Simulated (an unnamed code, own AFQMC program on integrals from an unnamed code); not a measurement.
# B2S+ (doublet): quantum Monte Carlo beside coupled cluster, cc-pVDZ, part 2 of 2

unnamed code, Gaussian basis, and an in-house AFQMC program on its integrals; all values are calculated; cc-pVDZ, frozen cores. The steps go on from the part before.

**13. Phaseless AFQMC, single-determinant trial on UHF**

It reads the integrals that the CCSD(T) run on this determinant wrote.

Run with:

```sh
$ afqmc ham --method phaseless --trial hf --walkers 120 --populations 1 --least-time 40 --time-step 0.005 --steps-per-block 20 --equilibration-blocks 112 --max-blocks 600 --target-error 0.0012000000000000001 --factor-cut 1e-05 --start spin_pure --seed 1177 --taylor-order 6
```

The program printed:

```text
orbitals 39  electrons 6 5  factors 302 of 460
reference energy -446.42128122 Eh
CCSD correlation -0.26398940 Eh in 17 cycles, weight of the determinant in the CISD state 0.7321
energy of the start -446.426756 Eh
 block  time / (1/Eh)  mean weight  energy / Eh
     1     0.100  0.9988  -446.468707
     2     0.200  1.0004  -446.503805
     3     0.300  1.0028  -446.526798
     4     0.400  0.9999  -446.557937
     5     0.500  1.0013  -446.567797
     6     0.600  1.0028  -446.595975
     7     0.700  1.0010  -446.612982
     8     0.800  1.0007  -446.621874
     9     0.900  1.0005  -446.625452
    10     1.000  1.0007  -446.620082
    18     1.800  1.0002  -446.654638
    35     3.500  1.0013  -446.702669
    52     5.200  0.9999  -446.709718
    69     6.900  0.9991  -446.695398
    86     8.600  0.9993  -446.730418
   103    10.300  0.9990  -446.697262
   120    12.000  0.9968  -446.674641
   137    13.700  0.9968  -446.716829
   154    15.400  1.0023  -446.711416
   171    17.100  1.0006  -446.700971
   188    18.800  0.9999  -446.681660
   205    20.500  1.0001  -446.700736
   222    22.200  0.9996  -446.704852
   239    23.900  1.0000  -446.720400
   256    25.600  0.9998  -446.704831
   273    27.300  1.0000  -446.694247
   290    29.000  1.0004  -446.723028
   307    30.700  0.9993  -446.657190
   324    32.400  1.0003  -446.702874
   341    34.100  1.0010  -446.703534
   358    35.800  0.9991  -446.731151
   375    37.500  1.0019  -446.724742
   392    39.200  0.9983  -446.672549
   409    40.900  0.9982  -446.696747
   426    42.600  1.0001  -446.700356
   443    44.300  1.0010  -446.677193
   460    46.000  1.0011  -446.705573
   477    47.700  1.0004  -446.696143
   494    49.400  1.0007  -446.706816
   511    51.100  0.9990  -446.672450
   528    52.800  1.0014  -446.681218
   545    54.500  0.9985  -446.725113
   562    56.200  0.9990  -446.697448
   579    57.900  0.9999  -446.658484
   596    59.600  0.9998  -446.695591
   613    61.300  1.0028  -446.680017
   630    63.000  1.0009  -446.711399
   647    64.700  1.0020  -446.729879
   664    66.400  0.9999  -446.696092
   681    68.100  0.9991  -446.669543
   698    69.800  0.9985  -446.700589
blocks merged  error / Eh  count
     1  0.001002  600
     2  0.001357  300
     4  0.001820  150
     8  0.002277  75
    16  0.002905  37
    32  0.003212  18
    64  0.003874  9
energy -446.701315 +/- 0.003212 Eh
```

Energy -12155.3620 ± 0.0874 eV. Caveats: constraint bias not in the error; error above the target; other roots. The error still grows with block length (0.0790 to 0.1054 eV), so the bar may be too small.

**14. Free-projection AFQMC, CISD trial on UHF**

It reads the integrals that the CCSD(T) run on this determinant wrote.

Run with:

```sh
$ afqmc ham --method free --trial cisd --walkers 60 --time-step 0.03 --max-blocks 80 --target-error 0.0004 --factor-cut 1e-05 --seed 3050 --times 0,0.21,0.42,0.81,1.2,1.8,2.4,3 --taylor-order 8
```

The program printed:

```text
orbitals 39  electrons 6 5  factors 302 of 460
reference energy -446.42128122 Eh
CCSD correlation -0.26398940 Eh in 17 cycles, weight of the determinant in the CISD state 0.7321
repeat  energy at the last time / Eh  error
    10  -446.707155  0.002772
    20  -446.705126  0.002612
    30  -446.704860  0.001816
    40  -446.703254  0.001696
    50  -446.703048  0.001524
    60  -446.702826  0.001373
    70  -446.703145  0.001286
    80  -446.702836  0.001161
time / (1/Eh)  energy / Eh  error  mean overlap
  0.00  -446.685268  0.000309  1.3665
  0.21  -446.691818  0.000425  1.3659
  0.42  -446.695969  0.000590  1.3694
  0.81  -446.700326  0.000643  1.3633
  1.20  -446.702899  0.000730  1.3661
  1.80  -446.703726  0.000795  1.4065
  2.40  -446.703127  0.000963  1.4508
  3.00  -446.702836  0.001161  1.5000
energy -446.702836 +/- 0.001161 Eh
```

Energy -12155.4034 ± 0.0316 eV. Caveats: remainder of the start not in the error; start is not spin pure; error above the target; other roots.

**15. CCSD(T) on ROHF**

in.yaml

```yaml
crystal:
  periodic: [false, false, false]
  atoms:
    - {symbol: B, position_ang: [0.000000, -0.656173, 1.474455]}
    - {symbol: S, position_ang: [0.000000, 0.442469, 0.000000]}
    - {symbol: B, position_ang: [0.000000, -0.656173, -1.474455]}
basis:
  gaussian: {orbitals: cc-pVDZ}
total_charge: 1
magnetization: {spin_polarized: false, initial_magnetization: 1}
correlation: {method: ccsd_t, electrons: outside_noble_gas, hamiltonian_folder: ham}
```

Run with:

```sh
$ dft run in.yaml --threads 1 --pin off --events-out ev --progress --plain --max-ram 1843MiB
```

The program printed (excerpt; [...] marks lines left out):

```text
Functional definition: HF
  name "HF"
  cite "Fock, Z. Phys. 61, 126 (1930) doi:10.1007/BF01340294"
  parent pbe
[...]
460 factors; integrals over basis functions are off by at most 1.1e-3 eV
[...]
mean field -12147.63997853 eV, -446.4175352450 hartree, gradient 2.8e-6 eV, S^2 0.750000; 13 other end points of the search recorded, 0 dependent functions left out
[...]
determinant -12147.63997853 eV, -446.4175352450 hartree, with singles and doubles -12154.87920154 eV, -446.6835717837 hartree
[...]
reference -12146.95500675 eV, -446.3923629964 hartree; 6, 5 occupied and 33, 34 virtual orbitals, 460 factors
second order -6.80289834 eV of doubles, -0.17484543 eV of singles
cycle   1  -7.94875383 eV  change   -2.9e-7 eV  update   2.1e-6
cycle   2  -7.94875414 eV  change   -3.2e-7 eV  update   1.6e-6
perturbative correction -0.54173334 eV, -0.0199083331 hartree
WARN: these amplitudes may be one of several solutions (largest doubles amplitude 0.12, level shift 4.93 eV)
Total energy: -12155.44549424 eV, -446.7043826563 hartree
```

Wall time 8.5 s (1 thread of Arm Neoverse V1, shared host); peak memory 0.32 GiB.

From the report: correlation -8.4905 eV; T1 0.059; largest double amplitude 0.12. The report flags that the cluster equations may have other roots.

This run also writes the integrals to the folder ham.

**16. CCSDT(Q) on ROHF**

Edit in.yaml of step 15 so:

```diff
@@ -10,2 +10,2 @@
 magnetization: {spin_polarized: false, initial_magnetization: 1}
-correlation: {method: ccsd_t, electrons: outside_noble_gas, hamiltonian_folder: ham}
+correlation: {method: ccsdt_q, electrons: outside_noble_gas}
```

The command is unchanged.

The program printed (excerpt; [...] marks lines left out):

```text
Functional definition: HF
  name "HF"
  cite "Fock, Z. Phys. 61, 126 (1930) doi:10.1007/BF01340294"
  parent pbe
[...]
882 factors; integrals over basis functions are off by at most 1.3e-7 eV
[...]
mean field -12147.64000678 eV, -446.4175362831 hartree, gradient 2.6e-6 eV, S^2 0.750000; 13 other end points of the search recorded, 0 dependent functions left out
[...]
determinant -12147.64000678 eV, -446.4175362831 hartree, with singles and doubles -12154.87923231 eV, -446.6835729143 hartree
[...]
reference -12146.95503516 eV, -446.3923640404 hartree; 6, 5 occupied and 33, 34 virtual orbitals, 882 factors
second order -6.80291294 eV of doubles, -0.17484593 eV of singles
cycle   1  -7.94875708 eV  change    1.9e-8 eV  update   7.2e-2
[...]
cycle  27  -8.54467252 eV  change   -2.2e-8 eV  update   4.6e-7
perturbative correction -0.06069768 eV, -0.0022305987 hartree
WARN: these amplitudes may be one of several solutions (largest doubles amplitude 0.17, level shift 4.93 eV)
Total energy: -12155.56040537 eV, -446.7086055625 hartree
```

It took 85 s on 1 thread of Arm Neoverse V1, shared host; peak memory 0.69 GiB.

From the report: correlation -8.6054 eV; T1 0.059; largest double amplitude 0.17. The report flags that the cluster equations may have other roots.

**17. Phaseless AFQMC, CISD trial on ROHF**

It reads the integrals that the CCSD(T) run on this determinant wrote.

Run with:

```sh
$ afqmc ham --method phaseless --trial cisd --walkers 60 --populations 1 --least-time 40 --time-step 0.005 --steps-per-block 50 --equilibration-blocks 28 --max-blocks 300 --target-error 0.0004 --factor-cut 1e-05 --start spin_pure --seed 701 --release-times 0.24,0.51,0.99,1.62,2.4 --release-step 0.03 --release-every 4 --taylor-order 6
```

The program printed:

```text
orbitals 39  electrons 6 5  factors 302 of 460
reference energy -446.39236300 Eh
CCSD correlation -0.29211083 Eh in 17 cycles, weight of the determinant in the CISD state 0.7593
energy of the start -446.684474 Eh
 block  time / (1/Eh)  mean weight  energy / Eh
     1     0.250  0.9993  -446.679043
     2     0.500  0.9994  -446.681113
     3     0.750  0.9989  -446.683903
     4     1.000  0.9981  -446.687440
     5     1.250  1.0007  -446.695692
     6     1.500  1.0011  -446.693781
     7     1.750  0.9992  -446.689135
     8     2.000  0.9989  -446.692193
     9     2.250  1.0004  -446.692699
    10     2.500  0.9996  -446.697046
    17     4.250  1.0012  -446.704268
    25     6.250  1.0012  -446.701031
    33     8.250  1.0001  -446.712764
    41    10.250  1.0007  -446.706143
    49    12.250  1.0021  -446.695244
    57    14.250  1.0036  -446.715974
    65    16.250  0.9975  -446.711460
    73    18.250  1.0011  -446.711468
    81    20.250  1.0008  -446.701248
    89    22.250  1.0007  -446.719485
    97    24.250  0.9996  -446.714323
   105    26.250  0.9995  -446.747346
   113    28.250  0.9990  -446.691783
   121    30.250  0.9996  -446.703113
   129    32.250  0.9999  -446.724244
   137    34.250  1.0013  -446.696641
   145    36.250  1.0030  -446.702810
   153    38.250  1.0004  -446.705074
   161    40.250  1.0007  -446.698220
   169    42.250  0.9980  -446.700900
   177    44.250  0.9997  -446.700057
   185    46.250  0.9976  -446.705604
   193    48.250  1.0001  -446.693933
   201    50.250  1.0031  -446.700844
   209    52.250  0.9983  -446.707942
   217    54.250  1.0004  -446.685986
   225    56.250  1.0002  -446.700209
   233    58.250  1.0008  -446.707480
   241    60.250  0.9982  -446.716434
   249    62.250  1.0025  -446.702636
   257    64.250  1.0016  -446.709132
   265    66.250  1.0022  -446.723317
   273    68.250  1.0002  -446.702237
   281    70.250  1.0021  -446.704287
   289    72.250  1.0013  -446.720405
   297    74.250  0.9996  -446.716065
   305    76.250  1.0001  -446.701839
   313    78.250  1.0017  -446.698300
   321    80.250  1.0013  -446.700693
blocks merged  error / Eh  count
     1  0.000613  300
     2  0.000756  150
     4  0.000936  75
     8  0.001197  37
    16  0.001161  18
    32  0.001209  9
released: time / (1/Eh)  energy / Eh  error  mean overlap
  0.24  -446.706874  0.001174  0.9869
  0.51  -446.708599  0.001237  0.9785
  0.99  -446.707418  0.001485  0.9816
  1.62  -446.707066  0.001849  0.9736
  2.40  -446.708334  0.001920  0.9833
energy -446.706050 +/- 0.001197 Eh
```

Energy -12155.4909 ± 0.0326 eV. Caveats: constraint bias not in the error; error above the target; other roots.

**18. Phaseless AFQMC, single-determinant trial on ROHF**

It reads the integrals that the CCSD(T) run on this determinant wrote.

Run with:

```sh
$ afqmc ham --method phaseless --trial hf --walkers 120 --populations 1 --least-time 40 --time-step 0.005 --steps-per-block 20 --equilibration-blocks 112 --max-blocks 600 --target-error 0.0012000000000000001 --factor-cut 1e-05 --start spin_pure --seed 1177 --taylor-order 6
```

The program printed:

```text
orbitals 39  electrons 6 5  factors 302 of 460
reference energy -446.39236300 Eh
CCSD correlation -0.29211083 Eh in 17 cycles, weight of the determinant in the CISD state 0.7593
energy of the start -446.392363 Eh
 block  time / (1/Eh)  mean weight  energy / Eh
     1     0.100  0.9984  -446.438428
     2     0.200  1.0003  -446.472191
     3     0.300  1.0027  -446.497282
     4     0.400  0.9998  -446.527453
     5     0.500  1.0013  -446.546179
     6     0.600  1.0027  -446.580330
     7     0.700  1.0011  -446.594894
     8     0.800  1.0013  -446.595047
     9     0.900  0.9999  -446.596714
    10     1.000  1.0006  -446.595165
    18     1.800  1.0011  -446.650073
    35     3.500  1.0010  -446.687518
    52     5.200  0.9998  -446.692462
    69     6.900  0.9990  -446.677020
    86     8.600  1.0004  -446.681979
   103    10.300  0.9998  -446.680281
   120    12.000  0.9982  -446.674891
   137    13.700  0.9992  -446.680563
   154    15.400  1.0021  -446.707065
   171    17.100  1.0008  -446.664813
   188    18.800  1.0014  -446.674532
   205    20.500  1.0016  -446.706404
   222    22.200  1.0017  -446.693803
   239    23.900  1.0007  -446.732244
   256    25.600  0.9999  -446.676632
   273    27.300  1.0002  -446.716114
   290    29.000  0.9974  -446.661120
   307    30.700  0.9995  -446.663249
   324    32.400  1.0003  -446.706004
   341    34.100  1.0003  -446.697727
   358    35.800  0.9994  -446.696331
   375    37.500  1.0005  -446.662090
   392    39.200  0.9996  -446.688225
   409    40.900  0.9979  -446.710337
   426    42.600  1.0005  -446.689521
   443    44.300  1.0006  -446.668063
   460    46.000  1.0018  -446.655841
   477    47.700  1.0009  -446.700663
   494    49.400  1.0001  -446.688120
   511    51.100  0.9987  -446.659997
   528    52.800  1.0012  -446.684109
   545    54.500  1.0004  -446.713860
   562    56.200  1.0000  -446.689107
   579    57.900  0.9995  -446.689052
   596    59.600  1.0000  -446.679034
   613    61.300  1.0000  -446.699756
   630    63.000  1.0006  -446.718002
   647    64.700  1.0005  -446.720021
   664    66.400  1.0004  -446.707025
   681    68.100  1.0001  -446.693043
   698    69.800  0.9981  -446.685065
blocks merged  error / Eh  count
     1  0.000874  600
     2  0.001163  300
     4  0.001513  150
     8  0.001868  75
    16  0.002385  37
    32  0.002693  18
    64  0.003047  9
energy -446.691927 +/- 0.002693 Eh
```

Energy -12155.1066 ± 0.0733 eV. Caveats: constraint bias not in the error; error above the target; other roots.

**19. Free-projection AFQMC, CISD trial on ROHF**

It reads the integrals that the CCSD(T) run on this determinant wrote.

Run with:

```sh
$ afqmc ham --method free --trial cisd --walkers 60 --time-step 0.03 --max-blocks 80 --target-error 0.0004 --factor-cut 1e-05 --seed 3050 --times 0,0.21,0.42,0.81,1.2,1.8,2.4,3 --taylor-order 8
```

The program printed:

```text
orbitals 39  electrons 6 5  factors 302 of 460
reference energy -446.39236300 Eh
CCSD correlation -0.29211083 Eh in 17 cycles, weight of the determinant in the CISD state 0.7593
repeat  energy at the last time / Eh  error
    10  -446.712779  0.003483
    20  -446.706880  0.002507
    30  -446.705633  0.001931
    40  -446.704852  0.001554
    50  -446.705071  0.001399
    60  -446.705049  0.001268
    70  -446.705644  0.001206
    80  -446.706033  0.001109
time / (1/Eh)  energy / Eh  error  mean overlap
  0.00  -446.684494  0.000310  1.3174
  0.21  -446.691934  0.000436  1.3142
  0.42  -446.695578  0.000441  1.3249
  0.81  -446.700708  0.000499  1.3151
  1.20  -446.702314  0.000581  1.3384
  1.80  -446.702972  0.000822  1.3968
  2.40  -446.704299  0.000865  1.4283
  3.00  -446.706033  0.001109  1.4276
energy -446.706033 +/- 0.001109 Eh
```

Energy -12155.4904 ± 0.0302 eV. The run doesn't count as converged. Caveats: remainder of the start not in the error; start not forgotten; error above the target; other roots.

**20. All levels side by side**

On the UHF determinant, counted from CCSDT(Q) (a yardstick, not exact):

```csv
level,energy (eV),from CCSDT(Q) (kcal/mol),statistical error (kcal/mol)
HF,-12147.7419,+180.80,
MP2,-12153.6905,+43.62,
CCSD,-12154.9254,+15.14,
CCSD(T),-12155.4164,+3.82,
CCSDT(Q),-12155.5820,0.00,
"Phaseless AFQMC, single-determinant trial, step 0.005, 120 walkers",-12155.3620,+5.07,2.02
"Free-projection AFQMC, CISD trial, step 0.03, 60 walkers",-12155.4034,+4.12,0.73
```

On the ROHF determinant, counted from CCSDT(Q) (a yardstick, not exact):

```csv
level,energy (eV),from CCSDT(Q) (kcal/mol),statistical error (kcal/mol)
HF,-12146.9550,+198.45,
MP2,-12153.9328,+37.53,
CCSD,-12154.9038,+15.14,
CCSD(T),-12155.4455,+2.65,
CCSDT(Q),-12155.5604,0.00,
"Phaseless AFQMC, CISD trial, step 0.005, 60 walkers",-12155.4909,+1.60,0.75
"Phaseless AFQMC, single-determinant trial, step 0.005, 120 walkers",-12155.1066,+10.47,1.69
```

The functionals' totals stand on their own zeros and serve differences with other points: PBE -12166.775 eV; r2SCAN -12171.907 eV; PBE0 -12167.614 eV; B3LYP -12174.018 eV; wB97M-V -12172.246 eV; B2PLYP -12168.184 eV.

**21. Results**

This closing draws on all 2 parts.

| quantity | value |
| --- | --- |
| CCSD(T) on UHF from CCSDT(Q) | +3.82 kcal/mol |
| Phaseless AFQMC, single-determinant trial on UHF from CCSDT(Q) | +5.07 ± 2.02 kcal/mol |
| Free-projection AFQMC, CISD trial on UHF from CCSDT(Q) | +4.12 ± 0.73 kcal/mol |
| CCSD(T) on ROHF from CCSDT(Q) | +2.65 kcal/mol |
| Phaseless AFQMC, CISD trial on ROHF from CCSDT(Q) | +1.60 ± 0.75 kcal/mol |
| Phaseless AFQMC, single-determinant trial on ROHF from CCSDT(Q) | +10.47 ± 1.69 kcal/mol |

Free projection has no constraint; at the last time it gives +4.12 ± 0.73 kcal/mol, and from a start that isn't spin pure other spins can mix in. On ROHF the phaseless walk with the CISD trial lies +1.60 kcal/mol from CCSDT(Q), within three error bars. A single-determinant trial moves the result by +8.86 kcal/mol. Error bars are statistical and leave out the constraint, the time step and what remains of the start.
